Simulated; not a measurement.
# AlPH (doublet): the correlation ladder at distance Al1–H3 = 1.581 Å, 6-31G, part 2 of 2

Gaussian basis; 6-31G, core rule «outside noble gas», up to 10 orbitals frozen.

## (13) CASSCF and MRCISD+Q, 9 electrons in 9 orbitals

File in.yaml:

```yaml
crystal:
  periodic: [false, false, false]
  atoms:
    - {symbol: Al, position_ang: [0.000000, 0.000000, 0.187600]}
    - {symbol: P, position_ang: [0.000000, 0.000000, -1.956600]}
    - {symbol: H, position_ang: [0.000000, 0.000000, 1.769000]}
basis:
  gaussian: {orbitals: 6-31G}
magnetization: {spin_polarized: false, initial_magnetization: 1}
correlation: {method: fic_mrcisd_q, electrons: outside_noble_gas, active_space: {window: {electrons: 9, orbitals: 9}, shells: [{species: Al, l: s, shell: 3}, {species: Al, l: p, shell: 3}, {species: H, l: s, shell: 1}, {species: P, l: s, shell: 3}, {species: P, l: p, shell: 3}]}}
```

The run is started by

```bash
> dft run in.yaml --threads 1 --pin off --events-out ev --progress --plain --max-ram 2393MiB
```

What it wrote (excerpt; [...] marks lines left out):

```text
Functional definition: HF
  name "HF"
  cite "Fock, Z. Phys. 61, 126 (1930) doi:10.1007/BF01340294"
  parent pbe
[...]
546 factors; integrals over basis functions are off by at most 7.5e-8 eV
[...]
mean field -15867.15789913 eV, -583.1072976473 hartree, gradient 2.3e-6 eV, S^2 0.750000; 4 other end points of the search recorded, 0 dependent functions left out
reference -15867.15789913 eV, -583.1072976473 hartree; 15, 14 occupied and 13, 14 virtual orbitals, 546 factors
state -15869.17100962 eV, -583.1812780932 hartree
contracted CI cycle   1: correlation 0.00000000 eV, 0.0000000000 hartree, residual 5.30e0 eV
contracted CI cycle   2: correlation -0.70882525 eV, -0.0260488474 hartree, residual 1.16e0 eV
contracted CI cycle   3: correlation -0.74232074 eV, -0.0272797841 hartree, residual 2.69e-1 eV
contracted CI cycle   4: correlation -0.74414753 eV, -0.0273469173 hartree, residual 7.60e-2 eV
contracted CI cycle   5: correlation -0.74426738 eV, -0.0273513218 hartree, residual 2.23e-2 eV
contracted CI cycle   6: correlation -0.74427814 eV, -0.0273517171 hartree, residual 6.42e-3 eV
contracted CI cycle   7: correlation -0.74427906 eV, -0.0273517509 hartree, residual 1.77e-3 eV
contracted CI cycle   8: correlation -0.74427913 eV, -0.0273517537 hartree, residual 5.34e-4 eV
state -15869.17100962 eV, -583.1812780932 hartree; corrected -15869.93197525 eV, -583.2092430641 hartree
Total energy: -15869.93197525 eV, -583.2092430641 hartree
Checks for a lower state left out: starts, orbital_swaps
```

It took 4.2 s on 1 thread of Arm Neoverse V2, shared host; peak memory 0.32 GiB.

From the report: 3,960 determinants; active occupations 1.99, 1.97, 1.95, 1.92, 0.98, 0.08, 0.06, 0.03, 0.02.

## (14) CASSCF and NEVPT2, 9 electrons in 9 orbitals

File in.yaml:

```yaml
crystal:
  periodic: [false, false, false]
  atoms:
    - {symbol: Al, position_ang: [0.000000, 0.000000, 0.187600]}
    - {symbol: P, position_ang: [0.000000, 0.000000, -1.956600]}
    - {symbol: H, position_ang: [0.000000, 0.000000, 1.769000]}
basis:
  gaussian: {orbitals: 6-31G}
magnetization: {spin_polarized: false, initial_magnetization: 1}
correlation: {method: sc_nevpt2, electrons: outside_noble_gas, active_space: {window: {electrons: 9, orbitals: 9}, shells: [{species: Al, l: s, shell: 3}, {species: Al, l: p, shell: 3}, {species: H, l: s, shell: 1}, {species: P, l: s, shell: 3}, {species: P, l: p, shell: 3}]}}
```

Launched as before.

What it wrote:

```text
Functional definition: HF
  name "HF"
  cite "Fock, Z. Phys. 61, 126 (1930) doi:10.1007/BF01340294"
  parent pbe
  exchange = exact_x
  correlation = 0
546 factors; integrals over basis functions are off by at most 7.5e-8 eV
mean field evaluation 1: about -15866.2628 eV, gradient 1.2e1 eV
mean field evaluation 2: about -15866.2661 eV, gradient 1.2e1 eV
mean field evaluation 4: about -15867.1255 eV, gradient 1.7e0 eV
mean field evaluation 8: about -15867.1579 eV, gradient 3.4e-3 eV
mean field evaluation 16: about -15867.1619 eV, gradient 3.0e-3 eV
mean field evaluation 32: about -15865.3849 eV, gradient 1.1e0 eV
mean field -15867.15789913 eV, -583.1072976473 hartree, gradient 2.3e-6 eV, S^2 0.750000; 4 other end points of the search recorded, 0 dependent functions left out
reference -15867.15789913 eV, -583.1072976473 hartree; 15, 14 occupied and 13, 14 virtual orbitals, 546 factors
state -15869.17100962 eV, -583.1812780932 hartree
state -15869.17100962 eV, -583.1812780932 hartree; corrected -15869.70818408 eV, -583.2010188903 hartree
Total energy: -15869.70818408 eV, -583.2010188903 hartree
Checks for a lower state left out: starts, orbital_swaps
```

Run time: 3 s. Hardware: 1 thread of Arm Neoverse V2, shared host.

From the report: 3,960 determinants; active occupations 1.99, 1.97, 1.95, 1.92, 0.98, 0.08, 0.06, 0.03, 0.02.

## (15) Full CI

File in.yaml:

```yaml
crystal:
  periodic: [false, false, false]
  atoms:
    - {symbol: Al, position_ang: [0.000000, 0.000000, 0.187600]}
    - {symbol: P, position_ang: [0.000000, 0.000000, -1.956600]}
    - {symbol: H, position_ang: [0.000000, 0.000000, 1.769000]}
basis:
  gaussian: {orbitals: 6-31G}
magnetization: {spin_polarized: false, initial_magnetization: 1}
correlation: {method: fci, electrons: outside_noble_gas}
```

Launched as before.

What it wrote (excerpt; [...] marks lines left out):

```text
Functional definition: HF
  name "HF"
  cite "Fock, Z. Phys. 61, 126 (1930) doi:10.1007/BF01340294"
  parent pbe
[...]
546 factors; integrals over basis functions are off by at most 7.5e-8 eV
[...]
mean field -15867.15789913 eV, -583.1072976473 hartree, gradient 2.3e-6 eV, S^2 0.750000; 4 other end points of the search recorded, 0 dependent functions left out
[...]
10 core orbitals not correlated: weight in the atoms' cores, before any rotation towards them, 1.000 or more for the frozen orbitals, at most 0.000 for the correlated occupied ones
reference -15867.15789913 eV, -583.1072976473 hartree; 5, 4 occupied and 13, 14 virtual orbitals, 546 factors
state -15869.93738430 eV, -583.2094418431 hartree
Total energy: -15869.93738430 eV, -583.2094418431 hartree
```

Wall time 87 s (1 thread of Arm Neoverse V2, shared host); peak memory 0.85 GiB.

From the report: 6,554,240 determinants, symmetry B2.

## (16) Natural occupations

Natural occupations of the FCI state about the gap (report; correlated orbitals 1 to 10): 1.980, 1.958, 1.939, 1.907, 0.981, 0.088, 0.065, 0.032, 0.017, 0.009. The count of effectively unpaired electrons, Σ n²(2 − n)², is 1.10; a single determinant of this spin has 1.

## (17) Misses and costs

The yardstick is full CI for this spin, exact in this basis with these frozen cores. Rows without a time come out of other runs: HF, MP2 and CCSD of CCSD(T), CCSDT of CCSDT(Q), CASSCF and MRCISD of the multireference runs.

Differences are taken before rounding.

```csv
method,energy from the lowest RHF (kcal/mol),from FCI (kcal/mol),time
RHF,0.00,+64.10,
UHF,-1.32,+62.78,
RMP2,-48.66,+15.44,
UMP2,-46.43,+17.67,
CISD,-57.55,+6.55,0.63 s
RCCSD,-60.93,+3.17,
UCCSD,-61.09,+3.01,
RCCSD(T),-63.28,+0.82,0.78 s
UCCSD(T),-63.12,+0.98,1.2 s
BCCD(T),-63.17,+0.93,0.84 s
RCCSDT,-64.01,+0.09,
UCCSDT,-64.02,+0.08,
CISDTQ,-63.78,+0.32,6 s
RCCSDT(Q),-64.06,+0.04,3.5 s
UCCSDT(Q),-64.17,-0.07,3.7 s
RCCSDTQ,-64.10,0.00,32 s
CASSCF pair,-10.04,+54.06,
MRCISD pair,-59.00,+5.10,
MRCISD+Q pair,-63.64,+0.46,1.2 s
CASSCF valence,-46.43,+17.67,
NEVPT2 valence,-58.81,+5.29,3 s
MRCISD valence,-63.59,+0.51,
MRCISD+Q valence,-63.97,+0.12,4.2 s
FCI,-64.10,0,87 s
```

Among the levels timed on like hardware and quicker than the yardstick, those that no quicker one beats, quickest first: CISD (0.63 s, +6.55 kcal/mol); RCCSD(T) (0.78 s, +0.82 kcal/mol); MRCISD+Q pair (1.2 s, +0.46 kcal/mol); RCCSDT(Q) (3.5 s, +0.04 kcal/mol); RCCSDTQ (32 s, 0.00 kcal/mol).

Not comparable, so not listed: CASSCF and NEVPT2, 3 electrons in 3 orbitals (they don't share determinant, frozen orbitals or solution with the rows shown, or repeat one).

## (18) Results

What follows sums up all 2 parts.

```
                         quantity                                                                                                                                value
         FCI below the RHF energy                                                                                                                           -2.7796 eV
                    RMP2 from FCI                                                                                                                      +15.44 kcal/mol
                    UMP2 from FCI                                                                                                                      +17.67 kcal/mol
                   RCCSD from FCI                                                                                                                       +3.17 kcal/mol
                RCCSD(T) from FCI                                                                                                                       +0.82 kcal/mol
                UCCSD(T) from FCI                                                                                                                       +0.98 kcal/mol
               RCCSDT(Q) from FCI                                                                                                                       +0.04 kcal/mol
               UCCSDT(Q) from FCI                                                                                                                       -0.07 kcal/mol
           MRCISD+Q pair from FCI                                                                                                                       +0.46 kcal/mol
          NEVPT2 valence from FCI                                                                                                                       +5.29 kcal/mol
        MRCISD+Q valence from FCI                                                                                                                       +0.12 kcal/mol
levels within 1 kcal/mol (43 meV)  RCCSD(T), UCCSD(T), BCCD(T), RCCSDT, UCCSDT, CISDTQ, RCCSDT(Q), UCCSDT(Q), RCCSDTQ, MRCISD+Q pair, MRCISD valence, MRCISD+Q valence
                    T1 diagnostic                                                                                                                                0.037
   effectively unpaired electrons                                                                                                                                 1.10
```

In words: RCCSD(T) lands +0.82 kcal/mol from the yardstick (1.3 % of the correlation energy). UCCSDT(Q) falls below full CI: unrestricted runs freeze a spin-polarised core, another one than full CI's, and coupled cluster isn't variational. One determinant dominates. Of the multireference levels listed MRCISD+Q valence comes nearest in total energy (+0.12 kcal/mol), which doesn't show that its space is the better one. These misses are within one basis, not against nature; the frozen cores of restricted and unrestricted runs differ, which can shift their rows.

RCCSDTQ reaches 0.00 kcal/mol from the reference in 32 s, where FCI took 87 s; the quickest level in the cost chart, CISD, takes 0.63 s and misses by 6.55 kcal/mol.
